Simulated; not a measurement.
# B2H2 (triplet): inputs that go wrong at scale of all distances = 2.375

3 inputs are run for B2H2 (triplet) as typed; the log has to tell whether the result can be used and what must change.

Method: the settings change from run to run; program: unnamed code, Gaussian basis.

11 further runs of the same task are left out: 2 for a mislabelled method, 5 that didn't finish, 4 set aside as unsound or not needed.

**1. What is computed**

The geometry derives from a PBE0/def2-TZVP stationary point (not a proven minimum). All distances are scaled together.

4 atoms, charge 0, spin multiplicity 3.

Atoms are counted from 1 here; the program's logs count them from 0.

No contacts short enough for the rule that draws bonds.

Geometry (Å):

```csv
atom,x (Å),y (Å),z (Å)
B1,0.0000,0.0000,1.6046
B2,0.0000,0.0000,-2.1600
H3,0.0000,2.4887,2.9782
H4,0.0000,-2.4887,2.9782
```

**2. Attempt 1**

Input file in.yaml:

```yaml
crystal:
  periodic: [false, false, false]
  atoms:
    - {symbol: B, position_ang: [0.000000, 0.000000, 1.604616]}
    - {symbol: B, position_ang: [0.000000, 0.000000, -2.159953]}
    - {symbol: H, position_ang: [0.000000, 2.488686, 2.978226]}
    - {symbol: H, position_ang: [0.000000, -2.488686, 2.978226]}
basis:
  gaussian: {orbitals: 6-31G}
magnetization: {spin_polarized: false, initial_magnetization: 2}
hamiltonian: {pseudopotentials: {relativity: scalar}}
correlation: {method: fic_mrcisd_q_relaxed, electrons: valence, active_space: {window: {electrons: 2, orbitals: 3}, states: [{multiplicity: 3, weights: [1, 1, 0.5, 1]}], root: 1}}
```

The run is started by

```bash
> dft run in.yaml --threads 1 --pin off --events-out ev --progress --plain --max-ram 2393MiB
```

The program printed:

```text
Functional definition: HF
  name "HF"
  cite "Fock, Z. Phys. 61, 126 (1930) doi:10.1007/BF01340294"
  parent pbe
  exchange = exact_x
  correlation = 0
483 factors; integrals over basis functions are off by at most 8.3e-8 eV
mean field evaluation 1: about -1356.6504 eV, gradient 9.0e0 eV
mean field evaluation 2: about -1356.6518 eV, gradient 8.9e0 eV
mean field evaluation 4: about -1358.6968 eV, gradient 2.6e0 eV
mean field evaluation 8: about -1358.8452 eV, gradient 1.6e-1 eV
mean field evaluation 16: about -1358.8456 eV, gradient 3.9e-4 eV
mean field evaluation 32: about -1358.6403 eV, gradient 2.0e0 eV
mean field evaluation 64: about -1358.1323 eV, gradient 3.1e-6 eV
mean field evaluation 96: about -1359.7042 eV, gradient 2.9e0 eV
mean field evaluation 128: about -1359.9047 eV, gradient 1.4e-2 eV
mean field evaluation 160: about -1359.2523 eV, gradient 2.0e0 eV
mean field evaluation 192: about -1358.8451 eV, gradient 1.8e-1 eV
mean field -1359.97472730 eV, -49.9781494041 hartree, gradient 2.4e-6 eV, S^2 2.000000; 20 other end points of the search recorded, 0 dependent functions left out
reference -1358.84562908 eV, -49.9366558100 hartree; 7, 5 occupied and 15, 17 virtual orbitals, 483 factors
Error: 4 states are sought, and the space of determinants holds 3 states of this symmetry and spin
```

Run time: 0.36 s. Hardware: 1 thread of Arm Neoverse V2, shared host.

Diagnosis: The run stopped with an error. It says: «4 states are sought, and the space of determinants holds 3 states of this symmetry and spin». Cure: ask for fewer states or enlarge the space.

**3. Attempt 2**

Input file in.yaml:

```yaml
crystal:
  periodic: [false, false, false]
  atoms:
    - {symbol: B, position_ang: [0.000000, 0.000000, 1.604616]}
    - {symbol: B, position_ang: [0.000000, 0.000000, -2.159953]}
    - {symbol: H, position_ang: [0.000000, 2.488686, 2.978226]}
    - {symbol: H, position_ang: [0.000000, -2.488686, 2.978226]}
basis:
  gaussian: {orbitals: cc-pVDZ}
magnetization: {spin_polarized: false, initial_magnetization: 2}
correlation: {method: sc_nevpt2, electrons: outside_noble_gas, active_space: {window: {electrons: 4, orbitals: 4}, states: [{multiplicity: 3, weights: [1, 1]}], root: 2}}
accuracy: high
```

Launched as before.

The program printed:

```text
Error: the active space averages no state 2, counted from zero
```

Wall time 0.03 s (1 thread of Arm Neoverse V2, shared host).

**Diagnosis.** The run was refused. The root asked for lies beyond the states averaged. Fix: average more states or name a lower root.

**4. Attempt 3**

Input file in.yaml:

```yaml
crystal:
  periodic: [false, false, false]
  atoms:
    - {symbol: B, position_ang: [0.000000, 0.300000, -1.859953]}
    - {symbol: B, position_ang: [0.000000, 0.000000, -2.159953]}
    - {symbol: H, position_ang: [0.000000, 2.488686, 2.978226]}
    - {symbol: H, position_ang: [0.000000, -2.488686, 2.978226]}
basis:
  gaussian: {orbitals: def2-SVP}
magnetization: {spin_polarized: false, initial_magnetization: 2}
correlation: {method: sc_nevpt2, electrons: outside_noble_gas, active_space: {window: {electrons: 2, orbitals: 4}, states: [{multiplicity: 3, weights: [0.5, 1, 1]}], root: 0}}
scf: {lower_state_search: off}
```

The command is unchanged.

The program printed:

```text
Functional definition: HF
  name "HF"
  cite "Fock, Z. Phys. 61, 126 (1930) doi:10.1007/BF01340294"
  parent pbe
  exchange = exact_x
  correlation = 0
these checks for a lower state are left out or cut short: stability, starts, cluster_reference, orbital_swaps, neighbouring_geometries, increment
566 factors; integrals over basis functions are off by at most 1.5e-7 eV
mean field evaluation 1: about -1197.2982 eV, gradient 2.5e1 eV
mean field evaluation 2: about -1197.3137 eV, gradient 2.5e1 eV
mean field evaluation 4: about -1212.0844 eV, gradient 6.8e0 eV
mean field evaluation 8: about -1212.4253 eV, gradient 1.1e-1 eV
a density is far from that of the atoms, so the factors are made again for it
585 factors; integrals over basis functions are off by at most 1.2e-7 eV
mean field evaluation 16: about -1212.4249 eV, gradient 1.1e-6 eV
mean field -1212.42490135 eV, -44.5557933134 hartree, gradient 1.1e-6 eV, S^2 2.000000; 1 other end points of the search recorded, 0 dependent functions left out
reference -1212.42490135 eV, -44.5557933134 hartree; 7, 5 occupied and 31, 33 virtual orbitals, 585 factors
state -1212.34381211 eV, -44.5528133390 hartree
state -1200.41893487 eV, -44.1145821833 hartree
state -1200.19610396 eV, -44.1063932985 hartree
state -1212.34381211 eV, -44.5528133390 hartree; corrected -1214.81401419 eV, -44.6435915909 hartree
state -1200.41893487 eV, -44.1145821833 hartree; corrected -1203.19673525 eV, -44.2166644642 hartree
state -1200.19610396 eV, -44.1063932985 hartree; corrected -1202.98824000 eV, -44.2090024052 hartree
Total energy: -1214.81401419 eV, -44.6435915909 hartree
Checks for a lower state left out: stability, starts, cluster_reference, orbital_swaps, neighbouring_geometries, increment
```

Run time: 0.33 s. Hardware: 1 thread of Arm Neoverse V2, shared host.

**Diagnosis.** The run converged, which proves nothing about the input. One atom lies on top of another. The shortest distance is 0.42 Å, against 2.84 Å in the geometry of step 1. Its energy belongs to another geometry. Cure: restore its position.

**5. Summary**

```csv
attempt,level,ended,cause,time
1,"MRCISD+Q(relaxed)(2,3)/6-31G",stopped by an error,"4 states are sought, and the space of determinants holds 3 states of this symmetry and spin",0.36 s
2,"NEVPT2(4,4)/cc-pVDZ",refused,the root asked for lies beyond the states averaged,0.03 s
3,"NEVPT2(2,4)/def2-SVP",converged,one atom lies on top of another,0.33 s
```

1 stopped by an error, 1 refused, 1 converged. The input that converges on a wrong geometry or spin is the dangerous one: no error points at it, so geometry and ⟨S²⟩ have to be checked.
